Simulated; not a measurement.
System: zinc-blende AlP. Method: r²SCAN-D4 (plane waves, PAW).

Settings: plane-wave cutoff 560 eV, 10×10×10 k mesh, Fermi–Dirac smearing 0.01 eV, scalar-relativistic PAW data made under PBE.

Energies at three volumes about the minimum:

```csv
V (Å³/atom),E − E_lowest (meV/atom)
19.961,2.43
20.368,0.00
20.775,2.27
```

Fit a parabola by hand: where is the minimum, what lattice constant follows, and what is the bulk modulus?

Slopes: (0.00 − 2.43)/(20.368 − 19.961) = -5.971 and (2.27 − 0.00)/(20.775 − 20.368) = 5.577 meV/Å³. Curvature E″ = 2 × (5.577 − (-5.971))/(20.775 − 19.961) = 28.373 meV/Å⁶. From the middle of the first interval, the slope vanishes at V0 = 20.1645 − (-5.971)/28.373 = 20.375 Å³/atom. B = V0 E″ = 20.375 × 28.373 meV/Å³ × 0.1602 GPa per meV/Å³ = 92.6 GPa. With 8 atoms in the cube, a = (8 × 20.375)^(1/3) = 5.463 Å. The full Birch–Murnaghan fit to all volumes gives V0 = 20.368 Å³/atom and B0 = 92.4 GPa.

Measured, for comparison: lattice constant a 5.451 Å (static lattice: zero-point anharmonic expansion removed; as tabulated in Mejia-Rodriguez and Trickey (2018), arXiv:1807.09216).
